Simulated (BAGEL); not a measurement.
**HF/def2-TZVPP (density fitting with qzvpp-jkfit) run of CH3F (fluoromethane)**

Aim: the energy change on altering one bond length of CH3F (fluoromethane) at HF/def2-TZVPP (density fitting with qzvpp-jkfit), from 2 runs. 

Program for the calculation: BAGEL 1.2.2.

19 further runs of the same task are left out: 6 that didn't finish, 13 set aside as unsound or not needed.

**Experimental background.**

From NIST CCCBDB, for the gas: dipole moment 1.85 D.

The results are compared with them further down.

### Step 1. The structure to begin with

CH3F has 5 atoms, charge 0, and is taken as a singlet. As SMILES, `CF`. The coordinates come from a PBE0-D4/def2-TZVP relaxation.

Bond lengths: C1–F2 1.376 Å, C1–H3 1.092 Å, C1–H4 1.092 Å, C1–H5 1.092 Å. Angles: F2–C1–H3 109.1°, F2–C1–H4 109.1°, F2–C1–H5 109.1°, H3–C1–H4 109.9°, H3–C1–H5 109.9°, H4–C1–H5 109.9°.

### Step 2. A single-point energy at HF/def2-TZVPP (density fitting with qzvpp-jkfit)

Input file job.json:

```json
{ "bagel" : [

{
  "title" : "molecule",
  "basis" : "tzvpp",
  "df_basis" : "qzvpp-jkfit",
  "angstrom" : true,
  "geometry" : [
    { "atom" : "C", "xyz" : [   -0.050700,    0.032900,    0.007800 ] },
    { "atom" : "F", "xyz" : [    1.094100,   -0.710500,   -0.168600 ] },
    { "atom" : "H", "xyz" : [   -0.918700,   -0.626900,   -0.058000 ] },
    { "atom" : "H", "xyz" : [   -0.104800,    0.796000,   -0.772000 ] },
    { "atom" : "H", "xyz" : [   -0.019800,    0.508500,    0.990700 ] }
  ]
},
{ "title" : "hf" },
{ "title" : "print", "file" : "orbitals.molden", "orbitals" : true }

]}
```

The run is started by

```sh
BAGEL_NUM_THREADS=1 BAGEL job.json > job.out
```

The program printed:

```text
* using 1 threads per process

  ===============================================================
  ===============================================================

  *** Geometry ***

  { "atom" : "C", "xyz" : [     -0.095809,      0.062172,      0.014740 ] },
  { "atom" : "F", "xyz" : [      2.067549,     -1.342650,     -0.318608 ] },
  { "atom" : "H", "xyz" : [     -1.736091,     -1.184669,     -0.109604 ] },
  { "atom" : "H", "xyz" : [     -0.198043,      1.504222,     -1.458869 ] },
  { "atom" : "H", "xyz" : [     -0.037417,      0.960926,      1.872152 ] },

  Number of auxiliary basis functions:      206

  Since a DF basis is specified, we compute 2- and 3-index integrals:
    o Being stored without compression. Storage requirement is 0.018 GB

  Number of basis functions:      104
  Number of electrons      :       18

    * METHOD: MOLECULE                             0.08

  *** RHF ***

  === Nuclear Repulsion ===
    37.4512500556

      * DIIS with orbital gradients will be used.

  === RHF iteration (tzvpp) ===
      0       -138.98586722          0.01877434           0.01
      1       -139.06552331          0.01083532           0.01
      2       -139.10104453          0.00174314           0.01
      3       -139.10213037          0.00050135           0.02
      4       -139.10219624          0.00008534           0.01
      5       -139.10219981          0.00002075           0.01
      6       -139.10220009          0.00000479           0.01
      7       -139.10220011          0.00000135           0.02
      8       -139.10220011          0.00000057           0.01
      9       -139.10220011          0.00000013           0.01
     10       -139.10220011          0.00000003           0.01
     11       -139.10220011          0.00000001           0.01
     12       -139.10220011          0.00000000           0.01
    * SCF iteration converged.

    * Permanent dipole moment:
           (    0.660930,    -0.429164,    -0.101842) a.u.

    * METHOD: HF                                   0.25

    * METHOD: PRINT                                0.04

  ===============================================================
```

Wall time 0.59 s (1 thread of AMD EPYC 7B13 (Zen 3), shared host).

### Step 3. The distorted shape, same level

Input file job.json:

```json
{ "bagel": [

{
  "title": "molecule",
  "basis": "tzvpp",
  "df_basis": "qzvpp-jkfit",
  "angstrom": true,
  "geometry": [
    { "atom": "C", "xyz": [   -0.034471,   -0.196017,    0.241726 ] },
    { "atom": "F", "xyz": [    1.110329,   -0.939417,    0.065326 ] },
    { "atom": "H", "xyz": [   -0.902471,   -0.855817,    0.175926 ] },
    { "atom": "H", "xyz": [   -0.104800,    0.796000,   -0.772000 ] },
    { "atom": "H", "xyz": [   -0.003571,    0.279583,    1.224626 ] }
  ]
},
{ "title": "hf" },
{ "title": "print", "file": "orbitals.molden", "orbitals": true }

]}
```

The run is started by

```sh
BAGEL_NUM_THREADS=1 BAGEL job.json > job.out
```

The program printed:

```text
* using 1 threads per process

  ===============================================================
  ===============================================================

  *** Geometry ***

  { "atom" : "C", "xyz" : [     -0.065141,     -0.370418,      0.456796 ] },
  { "atom" : "F", "xyz" : [      2.098218,     -1.775241,      0.123448 ] },
  { "atom" : "H", "xyz" : [     -1.705423,     -1.617260,      0.332452 ] },
  { "atom" : "H", "xyz" : [     -0.198043,      1.504222,     -1.458869 ] },
  { "atom" : "H", "xyz" : [     -0.006748,      0.528335,      2.314208 ] },

  Number of auxiliary basis functions:      206

  Since a DF basis is specified, we compute 2- and 3-index integrals:
    o Being stored without compression. Storage requirement is 0.018 GB

  Number of basis functions:      104
  Number of electrons      :       18

    * METHOD: MOLECULE                             0.08

  *** RHF ***

  === Nuclear Repulsion ===
    36.4314376550

      * DIIS with orbital gradients will be used.

  === RHF iteration (tzvpp) ===
      0       -138.93539402          0.01847965           0.01
      1       -139.01669538          0.01134592           0.01
      2       -139.05736709          0.00167647           0.01
      3       -139.05852099          0.00050860           0.01
      4       -139.05860599          0.00010808           0.01
      5       -139.05861343          0.00002775           0.01
      6       -139.05861409          0.00000567           0.01
      7       -139.05861411          0.00000144           0.01
      8       -139.05861412          0.00000058           0.01
      9       -139.05861412          0.00000015           0.01
     10       -139.05861412          0.00000004           0.01
     11       -139.05861412          0.00000002           0.01
     12       -139.05861412          0.00000000           0.01
    * SCF iteration converged.

    * Permanent dipole moment:
           (    0.635664,    -0.315072,    -0.203719) a.u.

    * METHOD: HF                                   0.24

    * METHOD: PRINT                                0.04

  ===============================================================
```

It took 0.52 s on 1 thread of AMD EPYC 7B13 (Zen 3), shared host.

### Step 4. Results

Level: HF/def2-TZVPP (density fitting with qzvpp-jkfit).

```
                                                         quantity          value
                                        first shape: total energy  -139.10220 Eh
                                       first shape: dipole moment         2.02 D
                                         first shape: HOMO energy      -14.38 eV
                                         first shape: LUMO energy        4.19 eV
                                       first shape: HOMO–LUMO gap       18.57 eV
                                    distorted shape: total energy  -139.05861 Eh
                                   distorted shape: dipole moment         1.88 D
                                     distorted shape: HOMO energy      -12.96 eV
                                     distorted shape: LUMO energy        3.68 eV
                                   distorted shape: HOMO–LUMO gap       16.64 eV
energy change with the C1–H4 bond stretched from 1.092 to 1.420 Å       1.186 eV
```

**Reading.** With the C1–H4 bond stretched from 1.092 to 1.420 Å the energy rises by 1.19 eV (114 kJ/mol). The first shape isn't relaxed at this level, so the change isn't measured from a minimum. Experiment gives 1.85 D for the dipole moment (NIST CCCBDB), so the computed value is 0.17 D (9 %) too high.
